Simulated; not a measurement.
With PBE (plane waves, PAW), MgS in the rock salt structure (Fm-3m) relaxes to a = 5.230 Å. Mg has 6 nearest neighbours from 2.61 Å (octahedral); S has 6 nearest neighbours from 2.61 Å (octahedral). Its formation energy from the elements is -1.44 eV/atom, with no fitted shifts.

The Kohn–Sham gap is 2.76 eV (direct). The valence maximum lies at Γ and the conduction minimum at Γ.

The bulk modulus is 73.9 GPa.

Measured, for comparison: a (Å) 5.188 [static lattice; 0 K; as given in Tamar Goldzak, Xiao Wang, Hong-Zhou Ye et al., The Journal of Chemical Physics (2022), arXiv:2208.04865] against 5.230; B₀ (GPa) 81.0 [static lattice; 0 K; as given in Tamar Goldzak, Xiao Wang, Hong-Zhou Ye et al., The Journal of Chemical Physics (2022), arXiv:2208.04865] against 73.9; ΔH_f (eV/atom) -1.79 [room temperature; 298 K; as given in Yubo Zhang, Daniil A. Kitchaev, Julia Yang et al., npj Computational Materials (2018), doi:10.1038/s41524-018-0065-z] against -1.44. The calculation is for a static lattice.

Symmetry was held in the PBE relaxation. Point labels and valley counts follow the cell and symmetry of the run, lower than the named group. The references are the lowest solids computed at this level, not always the standard phases.

Potentials: the later of the program's two PAW sets.
